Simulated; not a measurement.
# NS+ (singlet): one geometry, many settings at distance N1–S2 = 1.531 Å

What do other methods and options give for NS+ (singlet) at this geometry, and how long do they take?

Program: an electronic-structure code, Gaussian basis. Level of theory: the settings change from run to run. These are calculated values, not measurements.

37 further runs of the same task are left out: 8 for a known fault of the program, 28 that didn't finish, 1 set aside as unsound or not needed. Runs told in other sessions of the task aren't counted.

## Step 1: What is computed

The geometry derives from a PBE0/def2-TZVP stationary point (not a proven minimum). One bond is set to the value named and the two fragments are kept rigid.

2 atoms, charge 1, spin multiplicity 1.

Atoms are counted from 1 here; the program's logs count them from 0.

Bond lengths: N1–S2 1.531 Å.

## Step 2: CCSD(T) on RHF/pcseg-2

File in.yaml:

```yaml
crystal:
  periodic: [false, false, false]
  atoms:
    - {symbol: N, position_ang: [0.000000, 0.000000, 0.000000]}
    - {symbol: S, position_ang: [0.000000, 0.000000, 1.531000]}
basis:
  gaussian: {orbitals: pcseg-2}
total_charge: 1
magnetization: {spin_polarized: false}
correlation: {method: ccsd_t, electrons: outside_noble_gas}
```

The run is started by

```sh
dft run in.yaml --threads 1 --pin off --events-out ev --progress --plain --max-ram 2393MiB
```

Standard output:

```text
Functional definition: HF
  name "HF"
  cite "Fock, Z. Phys. 61, 126 (1930) doi:10.1007/BF01340294"
  parent pbe
  exchange = exact_x
  correlation = 0
407 factors; integrals over basis functions are off by at most 8.3e-4 eV
mean field evaluation 1: about -12283.4301 eV, gradient 4.6e1 eV
mean field evaluation 2: about -12283.4538 eV, gradient 4.6e1 eV
mean field evaluation 4: about -12288.2552 eV, gradient 3.0e0 eV
mean field evaluation 8: about -12288.3168 eV, gradient 7.3e-1 eV
mean field evaluation 16: about -12283.4301 eV, gradient 4.6e1 eV
mean field -12288.31970352 eV, -451.5874197820 hartree, gradient 3.5e-6 eV, S^2 0.000000; 0 other end points of the search recorded, 0 dependent functions left out; unrestricted orbitals would lower it
mean field evaluation 32: about -12289.3266 eV, gradient 4.1e-1 eV
mean field evaluation 64: about -12288.6461 eV, gradient 2.4e-1 eV
mean field evaluation 96: about -12288.3197 eV, gradient 2.3e-4 eV
unrestricted determinant -12289.32869710 eV, -451.6244996123 hartree, S^2 1.1201
6 core orbitals not correlated: weight in the atoms' cores, before any rotation towards them, 1.000 or more for the frozen orbitals, at most 0.000 for the correlated occupied ones
reference -12288.31970352 eV, -451.5874197820 hartree; 5, 5 occupied and 53, 53 virtual orbitals, 407 factors
second order -10.39292358 eV of doubles, -0.00000000 eV of singles
cycle   1  -9.31629143 eV  change     1.1e0 eV  update   1.6e-1
cycle   2  -10.00265230 eV  change   -6.9e-1 eV  update   7.0e-2
cycle   3  -10.14109437 eV  change   -1.4e-1 eV  update   2.3e-2
cycle   4  -10.16430653 eV  change   -2.3e-2 eV  update   9.8e-3
cycle   5  -10.17662190 eV  change   -1.2e-2 eV  update   3.7e-3
cycle   6  -10.17676569 eV  change   -1.4e-4 eV  update   8.2e-4
cycle   7  -10.17637671 eV  change    3.9e-4 eV  update   2.4e-4
cycle   8  -10.17683065 eV  change   -4.5e-4 eV  update   7.6e-5
cycle   9  -10.17677395 eV  change    5.7e-5 eV  update   1.7e-5
cycle  10  -10.17675992 eV  change    1.4e-5 eV  update   4.3e-6
cycle  11  -10.17676323 eV  change   -3.3e-6 eV  update   1.4e-6
perturbative correction -0.74189561 eV, -0.0272641606 hartree
WARN: the results are in doubt because among natural orbitals full CI differs from the method by -0.086 eV
Total energy: -12299.23836235 eV, -451.9886730932 hartree
In doubt: among natural orbitals full CI differs from the method by -0.086 eV
```

Run time: 2.1 s. Hardware: 1 thread of Arm Neoverse V1, shared host.

From the report: correlation -10.9187 eV; T1 0.025; largest double amplitude 0.14. The program marks this result as in doubt; its last lines say why.

## Step 3: MP2 on RHF/STO-3G

File in.yaml:

```yaml
crystal:
  periodic: [false, false, false]
  atoms:
    - {symbol: N, position_ang: [0.000000, 0.000000, 0.000000]}
    - {symbol: S, position_ang: [0.000000, 0.000000, 1.531000]}
basis:
  gaussian: {orbitals: STO-3G}
total_charge: 1
magnetization: {spin_polarized: false}
correlation: {method: mp2, electrons: outside_noble_gas}
scf: {lower_state_search: off}
output: {forces: true}
```

Launched as before.

Standard output:

```text
Functional definition: HF
  name "HF"
  cite "Fock, Z. Phys. 61, 126 (1930) doi:10.1007/BF01340294"
  parent pbe
  exchange = exact_x
  correlation = 0
these checks for a lower state are left out or cut short: starts, cluster_reference, orbital_swaps, neighbouring_geometries, increment
159 factors; integrals over basis functions are off by at most 2.1e-5 eV
mean field evaluation 1: about -12149.2675 eV, gradient 3.0e1 eV
mean field evaluation 2: about -12149.2799 eV, gradient 3.0e1 eV
mean field evaluation 4: about -12151.9162 eV, gradient 2.0e0 eV
mean field evaluation 8: about -12151.9489 eV, gradient 1.3e-2 eV
mean field -12151.94893833 eV, -446.5758865968 hartree, gradient 7.5e-6 eV, S^2 0.000000; 0 other end points of the search recorded, 0 dependent functions left out; unrestricted orbitals would lower it
6 core orbitals not correlated: weight in the atoms' cores, before any rotation towards them, 1.000 or more for the frozen orbitals, at most 0.000 for the correlated occupied ones
reference -12151.94893833 eV, -446.5758865968 hartree; 5, 5 occupied and 3, 3 virtual orbitals, 159 factors
second order -5.96507626 eV of doubles, -0.00000000 eV of singles
the calculation of the forces begins
Total energy: -12157.91401459 eV, -446.7950991060 hartree
Atom 0 at     0.000000     0.000000     0.000000 Å, force     0.000000     0.000000    -4.686125 eV/Å
Atom 1 at     0.000000     0.000000     1.531000 Å, force    -0.000000    -0.000000     4.686125 eV/Å
Dipole moment:     0.000000    -0.000000     0.316869 e Å
Checks for a lower state left out: starts, cluster_reference, orbital_swaps, neighbouring_geometries, increment
```

Wall time 0.1 s (1 thread of Arm Neoverse V1, shared host).

## Step 4: MRCISD+Q(relaxed)(2,2)/6-31G

File in.yaml:

```yaml
crystal:
  periodic: [false, false, false]
  atoms:
    - {symbol: N, position_ang: [0.000000, 0.000000, 0.000000]}
    - {symbol: S, position_ang: [0.000000, 0.000000, 1.531000]}
basis:
  gaussian: {orbitals: 6-31G}
total_charge: 1
correlation: {method: fic_mrcisd_q_relaxed, electrons: outside_noble_gas, active_space: {window: {electrons: 2, orbitals: 2}}}
```

The command is unchanged.

Standard output:

```text
Functional definition: HF
  name "HF"
  cite "Fock, Z. Phys. 61, 126 (1930) doi:10.1007/BF01340294"
  parent pbe
  exchange = exact_x
  correlation = 0
272 factors; integrals over basis functions are off by at most 1.5e-4 eV
mean field evaluation 1: about -12280.6948 eV, gradient 3.9e1 eV
mean field evaluation 2: about -12280.7011 eV, gradient 3.9e1 eV
mean field evaluation 4: about -12284.3089 eV, gradient 2.1e0 eV
mean field evaluation 8: about -12284.3575 eV, gradient 6.2e-2 eV
a density is far from that of the atoms, so the factors are made again for it
301 factors; integrals over basis functions are off by at most 4.4e-5 eV
mean field evaluation 16: about -12284.3578 eV, gradient 2.0e-6 eV
mean field -12284.35780971 eV, -451.4418228701 hartree, gradient 2.6e-6 eV, S^2 0.000000; 1 other end points of the search recorded, 0 dependent functions left out; unrestricted orbitals would lower it
reference -12284.35780971 eV, -451.4418228701 hartree; 11, 11 occupied and 11, 11 virtual orbitals, 301 factors
state -12285.73494542 eV, -451.4924316741 hartree
contracted CI cycle   1: correlation 0.00000000 eV, 0.0000000000 hartree, residual 1.61e1 eV
contracted CI cycle   2: correlation -4.01252989 eV, -0.1474577537 hartree, residual 4.49e0 eV
contracted CI cycle   3: correlation -4.45691200 eV, -0.1637884949 hartree, residual 2.15e0 eV
contracted CI cycle   4: correlation -4.56116737 eV, -0.1676198091 hartree, residual 9.39e-1 eV
contracted CI cycle   5: correlation -4.57954354 eV, -0.1682951210 hartree, residual 3.75e-1 eV
contracted CI cycle   6: correlation -4.58304170 eV, -0.1684236762 hartree, residual 1.63e-1 eV
contracted CI cycle   7: correlation -4.58368580 eV, -0.1684473462 hartree, residual 5.84e-2 eV
contracted CI cycle   8: correlation -4.58376389 eV, -0.1684502161 hartree, residual 1.79e-2 eV
contracted CI cycle   9: correlation -4.58377089 eV, -0.1684504731 hartree, residual 6.02e-3 eV
contracted CI cycle  10: correlation -4.58377157 eV, -0.1684504983 hartree, residual 3.12e-3 eV
contracted CI cycle  11: correlation -4.58377180 eV, -0.1684505067 hartree, residual 1.37e-3 eV
contracted CI cycle  12: correlation -4.58377185 eV, -0.1684505084 hartree, residual 5.21e-4 eV
contracted CI cycle  13: correlation -4.58377185 eV, -0.1684505086 hartree, residual 2.44e-4 eV
state -12285.73494542 eV, -451.4924316741 hartree; corrected -12290.86188765 eV, -451.6808433259 hartree
Total energy: -12290.86188765 eV, -451.6808433259 hartree
```

Run time: 0.54 s. Hardware: 1 thread of Arm Neoverse V1, shared host.

From the report: 4 determinants; active occupations 1.82, 0.18.

## Step 5: NEVPT4(SD)(6,4)/6-31G

in.yaml: that of step 4 with these lines changed.

```diff
@@ -8,2 +8,2 @@
 total_charge: 1
-correlation: {method: fic_mrcisd_q_relaxed, electrons: outside_noble_gas, active_space: {window: {electrons: 2, orbitals: 2}}}
+correlation: {method: fic_nevpt4_sd, electrons: outside_noble_gas, active_space: {window: {electrons: 6, orbitals: 4}}}
```

The command is unchanged.

Standard output:

```text
Functional definition: HF
  name "HF"
  cite "Fock, Z. Phys. 61, 126 (1930) doi:10.1007/BF01340294"
  parent pbe
  exchange = exact_x
  correlation = 0
272 factors; integrals over basis functions are off by at most 1.5e-4 eV
mean field evaluation 1: about -12280.6948 eV, gradient 3.9e1 eV
mean field evaluation 2: about -12280.7011 eV, gradient 3.9e1 eV
mean field evaluation 4: about -12284.3089 eV, gradient 2.1e0 eV
mean field evaluation 8: about -12284.3575 eV, gradient 6.2e-2 eV
a density is far from that of the atoms, so the factors are made again for it
301 factors; integrals over basis functions are off by at most 4.4e-5 eV
mean field evaluation 16: about -12284.3578 eV, gradient 2.0e-6 eV
mean field -12284.35780971 eV, -451.4418228701 hartree, gradient 2.6e-6 eV, S^2 0.000000; 1 other end points of the search recorded, 0 dependent functions left out; unrestricted orbitals would lower it
reference -12284.35780971 eV, -451.4418228701 hartree; 11, 11 occupied and 11, 11 virtual orbitals, 301 factors
state -12285.84097474 eV, -451.4963281798 hartree
state -12285.84097474 eV, -451.4963281798 hartree; corrected -12290.60037863 eV, -451.6712330464 hartree
Total energy: -12290.60037863 eV, -451.6712330464 hartree
```

Wall time 1.1 s (1 thread of Arm Neoverse V1, shared host).

From the report: 8 determinants; active occupations 2.00, 1.99, 1.84, 0.17.

## Step 6: MRCISD+Q(relaxed)(4,6)/def2-SVP

File in.yaml:

```yaml
crystal:
  periodic: [false, false, false]
  atoms:
    - {symbol: N, position_ang: [0.000000, 0.000000, 0.000000]}
    - {symbol: S, position_ang: [0.000000, 0.000000, 1.531000]}
basis:
  gaussian: {orbitals: def2-SVP}
total_charge: 1
correlation: {method: fic_mrcisd_q_relaxed, electrons: outside_noble_gas, active_space: {window: {electrons: 4, orbitals: 6}, states: [{multiplicity: 1, weights: [1, 0.5, 1]}]}}
```

Same command.

Standard output:

```text
Functional definition: HF
  name "HF"
  cite "Fock, Z. Phys. 61, 126 (1930) doi:10.1007/BF01340294"
  parent pbe
  exchange = exact_x
  correlation = 0
520 factors; integrals over basis functions are off by at most 1.3e-7 eV
mean field evaluation 1: about -12278.2724 eV, gradient 4.2e1 eV
mean field evaluation 2: about -12278.2760 eV, gradient 4.2e1 eV
mean field evaluation 4: about -12282.5206 eV, gradient 2.6e0 eV
mean field evaluation 8: about -12282.5755 eV, gradient 9.7e-2 eV
mean field -12282.57558722 eV, -451.3763274017 hartree, gradient 9.5e-7 eV, S^2 0.000000; 0 other end points of the search recorded, 0 dependent functions left out; unrestricted orbitals would lower it
reference -12282.57558722 eV, -451.3763274017 hartree; 11, 11 occupied and 21, 21 virtual orbitals, 520 factors
state -12285.67093010 eV, -451.4900791543 hartree
state -12280.15527405 eV, -451.2873825331 hartree
state -12279.44424527 eV, -451.2612527073 hartree
contracted CI cycle   1: correlation -0.00000000 eV, -0.0000000000 hartree, residual 2.15e1 eV
contracted CI cycle   2: correlation -5.58127184 eV, -0.2051079569 hartree, residual 4.02e0 eV
contracted CI cycle   3: correlation -5.79410600 eV, -0.2129294682 hartree, residual 1.99e0 eV
contracted CI cycle   4: correlation -5.84439738 eV, -0.2147776422 hartree, residual 9.52e-1 eV
contracted CI cycle   5: correlation -5.85731219 eV, -0.2152522527 hartree, residual 4.86e-1 eV
contracted CI cycle   6: correlation -5.86058049 eV, -0.2153723606 hartree, residual 2.20e-1 eV
contracted CI cycle   7: correlation -5.86134954 eV, -0.2154006228 hartree, residual 1.07e-1 eV
contracted CI cycle   8: correlation -5.86152150 eV, -0.2154069421 hartree, residual 4.83e-2 eV
contracted CI cycle   9: correlation -5.86155745 eV, -0.2154082632 hartree, residual 2.12e-2 eV
contracted CI cycle  10: correlation -5.86156453 eV, -0.2154085233 hartree, residual 9.33e-3 eV
contracted CI cycle  11: correlation -5.86156587 eV, -0.2154085727 hartree, residual 3.70e-3 eV
contracted CI cycle  12: correlation -5.86156603 eV, -0.2154085786 hartree, residual 1.99e-3 eV
contracted CI cycle  13: correlation -5.86156609 eV, -0.2154085805 hartree, residual 7.82e-4 eV
state -12285.67093010 eV, -451.4900791543 hartree; corrected -12292.07409388 eV, -451.7253910830 hartree
contracted CI cycle   1: correlation 0.00000000 eV, 0.0000000000 hartree, residual 2.14e1 eV
contracted CI cycle   2: correlation -5.54763371 eV, -0.2038717784 hartree, residual 3.70e0 eV
contracted CI cycle   3: correlation -5.74994915 eV, -0.2113067338 hartree, residual 1.51e0 eV
contracted CI cycle   4: correlation -5.78291409 eV, -0.2125181730 hartree, residual 6.12e-1 eV
contracted CI cycle   5: correlation -5.78886759 eV, -0.2127369599 hartree, residual 2.57e-1 eV
contracted CI cycle   6: correlation -5.78997641 eV, -0.2127777085 hartree, residual 1.13e-1 eV
contracted CI cycle   7: correlation -5.79019891 eV, -0.2127858852 hartree, residual 4.74e-2 eV
contracted CI cycle   8: correlation -5.79024255 eV, -0.2127874889 hartree, residual 2.03e-2 eV
contracted CI cycle   9: correlation -5.79024979 eV, -0.2127877551 hartree, residual 8.49e-3 eV
contracted CI cycle  10: correlation -5.79025099 eV, -0.2127877990 hartree, residual 3.75e-3 eV
contracted CI cycle  11: correlation -5.79025123 eV, -0.2127878081 hartree, residual 1.77e-3 eV
contracted CI cycle  12: correlation -5.79025129 eV, -0.2127878103 hartree, residual 8.27e-4 eV
state -12280.15527405 eV, -451.2873825331 hartree; corrected -12286.46637401 eV, -451.5193111789 hartree
contracted CI cycle   1: correlation 0.00000000 eV, 0.0000000000 hartree, residual 2.15e1 eV
contracted CI cycle   2: correlation -5.64533967 eV, -0.2074624063 hartree, residual 4.17e0 eV
contracted CI cycle   3: correlation -5.93487911 eV, -0.2181027845 hartree, residual 1.82e0 eV
contracted CI cycle   4: correlation -5.98965708 eV, -0.2201158377 hartree, residual 8.83e-1 eV
contracted CI cycle   5: correlation -6.00234318 eV, -0.2205820432 hartree, residual 3.98e-1 eV
contracted CI cycle   6: correlation -6.00530585 eV, -0.2206909193 hartree, residual 2.10e-1 eV
contracted CI cycle   7: correlation -6.00616073 eV, -0.2207223357 hartree, residual 1.09e-1 eV
contracted CI cycle   8: correlation -6.00640937 eV, -0.2207314729 hartree, residual 5.11e-2 eV
contracted CI cycle   9: correlation -6.00646421 eV, -0.2207334883 hartree, residual 2.35e-2 eV
contracted CI cycle  10: correlation -6.00647470 eV, -0.2207338740 hartree, residual 1.06e-2 eV
contracted CI cycle  11: correlation -6.00647673 eV, -0.2207339484 hartree, residual 4.45e-3 eV
contracted CI cycle  12: correlation -6.00647705 eV, -0.2207339603 hartree, residual 1.89e-3 eV
contracted CI cycle  13: correlation -6.00647712 eV, -0.2207339627 hartree, residual 7.93e-4 eV
contracted CI cycle   1: correlation 0.00000000 eV, 0.0000000000 hartree, residual 2.15e1 eV
contracted CI cycle   2: correlation -5.64533967 eV, -0.2074624063 hartree, residual 4.17e0 eV
contracted CI cycle   3: correlation -5.92242863 eV, -0.2176452379 hartree, residual 1.95e0 eV
contracted CI cycle   4: correlation -5.98509956 eV, -0.2199483518 hartree, residual 9.89e-1 eV
contracted CI cycle   5: correlation -6.00093004 eV, -0.2205301114 hartree, residual 4.70e-1 eV
contracted CI cycle   6: correlation -6.00491105 eV, -0.2206764110 hartree, residual 2.41e-1 eV
contracted CI cycle   7: correlation -6.00606219 eV, -0.2207187143 hartree, residual 1.23e-1 eV
contracted CI cycle   8: correlation -6.00638803 eV, -0.2207306888 hartree, residual 5.91e-2 eV
contracted CI cycle   9: correlation -6.00645962 eV, -0.2207333197 hartree, residual 2.76e-2 eV
contracted CI cycle  10: correlation -6.00647324 eV, -0.2207338201 hartree, residual 1.33e-2 eV
contracted CI cycle  11: correlation -6.00647633 eV, -0.2207339338 hartree, residual 6.15e-3 eV
contracted CI cycle  12: correlation -6.00647697 eV, -0.2207339575 hartree, residual 2.75e-3 eV
contracted CI cycle  13: correlation -6.00647709 eV, -0.2207339618 hartree, residual 1.24e-3 eV
state -12279.44424527 eV, -451.2612527073 hartree; corrected -12286.05544265 eV, -451.5042097300 hartree
Total energy: -12288.54508942 eV, -451.5957025610 hartree
```

It took 2.6 s on 1 thread of Arm Neoverse V1, shared host.

From the report: 117 determinants; active occupations (of the averaged states) 1.63, 1.63, 0.36, 0.36, 0.01, 0.01.

## Step 7: CCSD(T) on UHF/def2-mTZVP

File in.yaml:

```yaml
crystal:
  periodic: [false, false, false]
  atoms:
    - {symbol: N, position_ang: [0.000000, 0.000000, 0.000000]}
    - {symbol: S, position_ang: [0.000000, 0.000000, 1.531000]}
basis:
  gaussian: {orbitals: def2-mTZVP}
total_charge: 1
magnetization: {spin_polarized: true, initial_magnetization: 0}
correlation: {method: ccsd_t, electrons: valence, diis_vectors: 4}
accuracy: high
output: {forces: true}
```

The command is unchanged.

Standard output:

```text
Functional definition: HF
  name "HF"
  cite "Fock, Z. Phys. 61, 126 (1930) doi:10.1007/BF01340294"
  parent pbe
  exchange = exact_x
  correlation = 0
644 factors; integrals over basis functions are off by at most 4.1e-9 eV
mean field evaluation 1: about -12283.3473 eV, gradient 3.2e1 eV
mean field evaluation 2: about -12283.3495 eV, gradient 3.2e1 eV
mean field evaluation 4: about -12287.9525 eV, gradient 2.0e0 eV
mean field evaluation 8: about -12288.0114 eV, gradient 8.9e-2 eV
mean field evaluation 16: about -12288.0115 eV, gradient 2.0e-5 eV
mean field evaluation 32: about -12289.0521 eV, gradient 7.3e-2 eV
mean field evaluation 64: about -12287.9952 eV, gradient 1.1e0 eV
mean field evaluation 96: about -12285.6162 eV, gradient 1.5e1 eV
mean field evaluation 128: about -12277.4780 eV, gradient 1.7e1 eV
mean field evaluation 160: about -12285.1142 eV, gradient 3.9e-2 eV
mean field evaluation 192: about -12284.2536 eV, gradient 2.9e-2 eV
mean field evaluation 224: about -12288.2887 eV, gradient 7.0e-1 eV
mean field -12289.05212875 eV, -451.6143359127 hartree, gradient 9.0e-8 eV, S^2 1.127262; 6 other end points of the search recorded, 0 dependent functions left out
determinant -12289.05212875 eV, -451.6143359127 hartree, with singles and doubles -12297.08366990 eV, -451.9094896062 hartree
determinant -12288.31086378 eV, -451.5870949278 hartree, with singles and doubles -12297.19657777 eV, -451.9136388938 hartree
determinant -12289.05212875 eV, -451.6143359127 hartree, with singles and doubles -12297.11289767 eV, -451.9105637067 hartree
determinant -12288.31086378 eV, -451.5870949278 hartree, with singles and doubles -12297.20458831 eV, -451.9139332756 hartree
determinant -12288.28743357 eV, -451.5862338832 hartree, with singles and doubles -12297.15443346 eV, -451.9120901191 hartree
determinant -12288.01150340 eV, -451.5760936366 hartree, with singles and doubles -12297.15136855 eV, -451.9119774857 hartree
6 core orbitals not correlated: weight in the atoms' cores, before any rotation towards them, 1.000 or more for the frozen orbitals, at most 0.000 for the correlated occupied ones
reference -12289.05212875 eV, -451.6143359127 hartree; 5, 5 occupied and 30, 30 virtual orbitals, 644 factors
second order -6.13540990 eV of doubles, -0.00000000 eV of singles
cycle   1  -8.06077810 eV  change   -9.2e-6 eV  update   3.9e-6
cycle   2  -8.06077730 eV  change    7.9e-7 eV  update   2.2e-6
cycle   3  -8.06077735 eV  change   -4.2e-8 eV  update   1.3e-6
cycle   4  -8.06077392 eV  change    3.4e-6 eV  update   4.9e-7
cycle   5  -8.06077332 eV  change    6.0e-7 eV  update   2.5e-7
cycle   6  -8.06077258 eV  change    7.5e-7 eV  update   1.7e-7
cycle   7  -8.06077214 eV  change    4.4e-7 eV  update   1.4e-7
cycle   8  -8.06077174 eV  change    4.0e-7 eV  update   9.5e-8
cycle   9  -8.06077145 eV  change    2.9e-7 eV  update   7.0e-8
cycle  10  -8.06077111 eV  change    3.4e-7 eV  update   1.2e-7
cycle  11  -8.06077086 eV  change    2.5e-7 eV  update   5.3e-8
cycle  12  -8.06077072 eV  change    1.3e-7 eV  update   3.1e-8
cycle  13  -8.06077069 eV  change    3.0e-8 eV  update   2.0e-8
cycle  14  -8.06077068 eV  change    1.6e-8 eV  update   1.3e-8
cycle  15  -8.06077066 eV  change    1.2e-8 eV  update   6.9e-9
cycle  16  -8.06077064 eV  change    1.9e-8 eV  update   3.9e-9
cycle  17  -8.06077063 eV  change    9.9e-9 eV  update   1.6e-9
cycle  18  -8.06077063 eV  change    3.0e-9 eV  update  5.9e-10
cycle  19  -8.06077063 eV  change   6.7e-10 eV  update  2.3e-10
perturbative correction -0.51295166 eV, -0.0188506258 hartree
the calculation of the forces begins
Total energy: -12297.62585104 eV, -451.9294143954 hartree
Atom 0 at     0.000000     0.000000     0.000000 Å, force    -0.000000    -0.000000     4.407581 eV/Å
Atom 1 at     0.000000     0.000000     1.531000 Å, force     0.000000     0.000000    -4.407581 eV/Å
Dipole moment:    -0.000000     0.000000     0.379677 e Å
```

It took 7 s on 1 thread of Arm Neoverse V1, shared host.

From the report: ⟨S²⟩ of the determinant 1.127 (pure singlet: 0.00); correlation -8.5737 eV; T1 0.123; largest double amplitude 0.17. The determinant of CCSD(T) (⟨S²⟩ 1.13) is far from a pure spin state, so its energy mixes those of several spin states; high orders of coupled cluster remove much of that, low ones don't.

(Part 1 of 2 ends here.)
